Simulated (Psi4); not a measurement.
# HF (SMILES F): HF/cc-pVTZ

Aim: the energy change on altering one bond length of HF at HF/cc-pVTZ, from 2 runs. 

Program for the calculation: Psi4 1.11.

1 further run of the same task is left out (set aside as unsound or not needed).

**What was measured.**

From NIST CCCBDB, for the gas: dipole moment 1.82 D.

How close the calculation comes is told below.

**1. The structure to begin with**

HF: 2 atoms, total charge 0, spin state singlet. SMILES: `F`. The coordinates come from a PBE0-D4/def2-TZVP relaxation.

Bond lengths: F1–H2 0.920 Å.

**2. The energy at HF/cc-pVTZ**

Contents of fh.xyz:

```xyz
2
FH
F     -0.390000     0.144600    -0.196400
H      0.390000    -0.144600     0.196400
```

Contents of calc.py:

```python
import psi4

psi4.set_memory(1600000000)
psi4.set_num_threads(1)
psi4.core.set_output_file('fh.out', False)

with open('fh.xyz') as f:
    atoms = ''.join(f.readlines()[2:])
mol = psi4.geometry('0 1\n' + atoms + 'symmetry c1\nno_reorient\nno_com')

psi4.set_options({
    'basis': 'cc-pVTZ',
    'puream': True,
    'e_convergence': 1e-09,
    'd_convergence': 1e-08,
    'scf_type': 'pk',
})

E, wfn = psi4.energy('scf', return_wfn=True)
psi4.oeprop(wfn, 'MAYER_INDICES', 'DIPOLE', 'MULLIKEN_CHARGES', title='SCF')
print('E =', round(E, 9))
```

The run is started by

```
$ python calc.py
```

fh.out:

```text
[...]
  Running in c1 symmetry.
[...]
  Nuclear repulsion =    5.176952311050555
[...]
  Multiplicity = 1
[...]
  Nalpha       = 5
  Nbeta        = 5
[...]
    Number of basis functions: 44
[...]
   @RHF iter   1:  -100.01940372570814   -3.92274e-01   7.53702e-03 DIIS/ADIIS
[...]
   @RHF iter   9:  -100.05786464501260   -1.71951e-12   3.53140e-09 DIIS
[...]
    Orbital Energies [Eh]
    ---------------------
    Doubly Occupied:
       1A    -26.286350     2A     -1.593253     3A     -0.759172
       4A     -0.642924     5A     -0.642924
[...]
  @RHF Final Energy:  -100.05786464501260
   => Energetics <=
    Nuclear Repulsion Energy =              5.1769523110505551
    One-Electron Energy =                -150.6203876100604475
    Two-Electron Energy =                  45.3855706539973056
    Total Energy =                       -100.0578646450126001
[...]
 Multipole Moments:
 ------------------------------------------------------------------------------------
     Multipole            Electronic (a.u.)      Nuclear  (a.u.)        Total (a.u.)
 ------------------------------------------------------------------------------------
 L = 1.  Multiply by 2.5417464519 to convert [e a0] to [Debye]
 Dipole X            :          6.5453541           -5.8959455            0.6494086
 Dipole Y            :         -2.4268159            2.1860352           -0.2407807
 Dipole Z            :          3.2961732           -2.9691377            0.3270355
 Magnitude           :                                                    0.7659368
[...]
  Mulliken Charges: (a.u.)
   Center  Symbol    Alpha    Beta     Spin     Total
       1     F     4.67466  4.67466  0.00000 -0.34931
       2     H     0.32534  0.32534  0.00000  0.34931
   Total alpha =  5.00000, Total beta =  5.00000, Total charge =  0.00000
  Mayer Bond Indices:
[...]
```

The script printed:

```text
E = -100.057864645
```

It took 1.6 s on 1 thread of Intel Xeon 6975P-C (Granite Rapids), shared host; peak memory 0.22 GiB.

**3. The distorted shape at the same level**

Contents of input.in:

```
memory 1600 mb

molecule mol {
  0 1
  F     -0.95816295     0.35525717    -0.48252078
  H      0.73699319    -0.27325440     0.37114221
  units bohr
  symmetry c1
}

set basis cc-pVTZ
set puream true
set e_convergence 1e-09
set d_convergence 1e-08
set scf_type pk

energy_value, wavefunction = energy("scf", return_wfn=True)
oeprop(wavefunction, "LOWDIN_CHARGES", "WIBERG_LOWDIN_INDICES", "DIPOLE", title="SCF")
```

The run is started by

```
$ psi4 input.in input.out -n 1
```

input.out:

```text
[...]
  Running in c1 symmetry.
[...]
  Nuclear repulsion =    4.501507338399884
[...]
  Multiplicity = 1
[...]
  Nalpha       = 5
  Nbeta        = 5
[...]
    Number of basis functions: 44
[...]
   @RHF iter   1:   -99.98742142481254   -4.55304e-01   7.86792e-03 DIIS/ADIIS
[...]
   @RHF iter   9:  -100.03520676000745   -3.85114e-12   4.72565e-09 DIIS
[...]
    Orbital Energies [Eh]
    ---------------------
    Doubly Occupied:
       1A    -26.286901     2A     -1.552651     3A     -0.706561
       4A     -0.629881     5A     -0.629881
[...]
  @RHF Final Energy:  -100.03520676000745
   => Energetics <=
    Nuclear Repulsion Energy =              4.5015073383998843
    One-Electron Energy =                -149.4616770631318730
    Two-Electron Energy =                  44.9249629647245499
    Total Energy =                       -100.0352067600074406
[...]
 Multipole Moments:
 ------------------------------------------------------------------------------------
     Multipole            Electronic (a.u.)      Nuclear  (a.u.)        Total (a.u.)
 ------------------------------------------------------------------------------------
 L = 1.  Multiply by 2.5417464519 to convert [e a0] to [Debye]
 Dipole X            :          0.0000000            0.0000000            0.0000000
 Dipole Y            :         -0.0000000            0.0000000           -0.0000000
 Dipole Z            :         -0.1198587            0.9921564            0.8722977
 Magnitude           :                                                    0.8722977
[...]
```

Run time: 1.4 s. Hardware: 1 thread of Intel Xeon 6975P-C (Granite Rapids), shared host; peak memory 0.22 GiB.

**4. Summary of results**

At HF/cc-pVTZ:

| quantity | value |
| --- | --- |
| first shape: total energy | -100.05786 Eh |
| first shape: dipole moment | 1.95 D |
| first shape: HOMO energy | -17.49 eV |
| first shape: LUMO energy | 3.88 eV |
| first shape: HOMO–LUMO gap | 21.37 eV |
| distorted shape: total energy | -100.03521 Eh |
| distorted shape: dipole moment | 2.22 D |
| distorted shape: HOMO energy | -17.14 eV |
| distorted shape: LUMO energy | 3.16 eV |
| distorted shape: HOMO–LUMO gap | 20.30 eV |
| energy change with the F1–H2 bond stretched from 0.920 to 1.058 Å | 0.617 eV |

**Reading.** With the F1–H2 bond stretched from 0.920 to 1.058 Å the energy rises by 0.62 eV (14.2 kcal/mol). The first shape isn't relaxed at this level, so the change isn't measured from a minimum. Experiment gives 1.82 D for the dipole moment (NIST CCCBDB), so the computed value is 0.13 D (7 %) too high.
